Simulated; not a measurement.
# SiPHF (doublet): geometry optimisation

Where does this start of SiPHF (doublet) end when it is relaxed?

Computed with an electronic-structure code, Gaussian basis. Level: UKS PBE0/def2-TZVP.

## (1) The system as given

4 atoms, charge 0, spin multiplicity 2.

Atoms are counted from 1 here; the program's logs count them from 0.

Bond lengths: F1–P2 1.657 Å, P2–Si3 2.196 Å, Si3–H4 1.489 Å. Angles: F1–P2–Si3 96.2°, P2–Si3–H4 98.4°.

The start was built by rule and, where that kept it together, relaxed with GFN2-xTB. Sticks and bond lists go by distance. 

## (2) Relaxation

Input file in.yaml:

```yaml
crystal:
  periodic: [false, false, false]
  atoms:
    - {symbol: F, position_ang: [-1.469849, -0.566673, -0.149094]}
    - {symbol: P, position_ang: [-0.456172, 0.697632, 0.198879]}
    - {symbol: Si, position_ang: [1.415502, -0.412171, -0.100112]}
    - {symbol: H, position_ang: [2.280927, 0.727852, -0.511698]}
basis:
  gaussian: {orbitals: def2-TZVP}
magnetization: {spin_polarized: true, initial_magnetization: 1}
hamiltonian: {xc: pbe0}
relax: {f_tol: 0.004, max_steps: 80}
```

Launch:

```
dft run in.yaml --threads 1 --pin off --events-out ev --progress --plain --max-ram 2176MiB
```

The program printed, shortened:

```text
Functional definition: PBE0
  name "PBE0"
  cite "Adamo & Barone, J. Chem. Phys. 110, 6158 (1999) doi:10.1063/1.478522"
  cite "Perdew, Burke & Ernzerhof, Phys. Rev. Lett. 77, 3865 (1996) doi:10.1103/PhysRevLett.77.3865"
  parent pbe
[...]
750 factors; their error is unknown
[...]
mean field -19889.87790597 eV, -730.9395312008 hartree, gradient 2.0e-5 eV, S^2 0.830153; 4 other end points of the search recorded, 0 dependent functions left out
[...]
reference -19889.87792991 eV, -730.9395320808 hartree; 20, 19 occupied and 91, 92 virtual orbitals, 750 factors
relax step   1: F+E_penalty+E_count = -19889.87790597 eV  Δ(F+E_penalty+E_count) = +0.000e0 eV  max|allowed force component| = 1.266e0 eV/Å  Δτ_max = 0.0000 Å  (85 SCF iters, accepted)
[...]
relax step   3: F+E_penalty+E_count = -19889.95200554 eV  Δ(F+E_penalty+E_count) = -1.810e-2 eV  max|allowed force component| = 2.396e0 eV/Å  Δτ_max = 0.1040 Å  (54 SCF iters, accepted)
[...]
relax step   5: F+E_penalty+E_count = -19890.05837702 eV  Δ(F+E_penalty+E_count) = -2.619e-2 eV  max|allowed force component| = 7.495e-1 eV/Å  Δτ_max = 0.0476 Å  (70 SCF iters, accepted)
[...]
relax step   7: F+E_penalty+E_count = -19890.07976658 eV  Δ(F+E_penalty+E_count) = -1.011e-2 eV  max|allowed force component| = 1.038e-1 eV/Å  Δτ_max = 0.0613 Å  (52 SCF iters, accepted)
[...]
relax step   9: F+E_penalty+E_count = -19890.08032738 eV  Δ(F+E_penalty+E_count) = -5.030e-5 eV  max|allowed force component| = 6.325e-3 eV/Å  Δτ_max = 0.0035 Å  (43 SCF iters, accepted)
[...]
relax step  10: F+E_penalty+E_count = -19890.08034291 eV  Δ(F+E_penalty+E_count) = -1.553e-5 eV  max|allowed force component| = 2.503e-3 eV/Å  Δτ_max = 0.0032 Å  (43 SCF iters, accepted)
750 factors; their error is unknown
[...]
mean field -19890.08034291 eV, -730.9469706214 hartree, gradient 1.0e-5 eV, S^2 0.766278; 5 other end points of the search recorded, 0 dependent functions left out
[...]
reference -19890.08036605 eV, -730.9469714715 hartree; 20, 19 occupied and 91, 92 virtual orbitals, 750 factors
Total energy: -19890.08036605 eV, -730.9469714715 hartree
Atom 0 at    -1.602522    -0.500203     0.063717 Å, force    -0.000684    -0.000259     0.000072 eV/Å
Atom 1 at    -0.404172     0.550802    -0.060947 Å, force     0.000637    -0.000969    -0.000059 eV/Å
Atom 2 at     1.440651    -0.405059    -0.234275 Å, force    -0.000582     0.002503     0.000036 eV/Å
Atom 3 at     2.336451     0.801100    -0.330520 Å, force     0.000629    -0.001276    -0.000049 eV/Å
Dipole moment:     0.307374    -0.023455    -0.029862 e Å
```

Run time: 74 s. Hardware: 1 thread of Arm Neoverse V1, shared host; peak memory 0.31 GiB.

Step by step:

```tsv
step	energy from step 1 (eV)	largest force component (eV/Å)
1	0.0000	1.2658
2	-0.0560	1.5902
3	-0.0741	2.3960
4	-0.1543	1.1061
5	-0.1805	0.7495
6	-0.1918	0.2358
7	-0.2019	0.1038
8	-0.2024	0.0222
9	-0.2024	0.0063
10	-0.2024	0.0025
```

Distances of close pairs at the start and the end, largest changes first:

```tsv
bond	before (Å)	after (Å)	change (Å)
P2–Si3	2.196	2.085	-0.111
F1–P2	1.657	1.599	-0.059
Si3–H4	1.489	1.506	+0.016
```

Mulliken charges at the end point, from the report:

```tsv
atom	value (e)
F1	-0.25
P2	0.19
Si3	0.03
H4	0.03
```

At the end: Bond lengths: F1–P2 1.599 Å, P2–Si3 2.085 Å, Si3–H4 1.506 Å. Angles: F1–P2–Si3 111.6°, P2–Si3–H4 99.5°.

## (3) What came out

```
                  quantity           value
                     steps              10
             energy gained        0.202 eV
shift from the start (rms)         0.233 Å
              total energy  -19890.0804 eV
             dipole moment          1.49 D
                      ⟨S²⟩           0.766
```

In words: The bonds of the start are those of the end. P2–Si3 went from 2.196 to 2.085 Å. No vibrations were run, so this is a stationary point, not a proven minimum, and this spin need not be the ground state's.
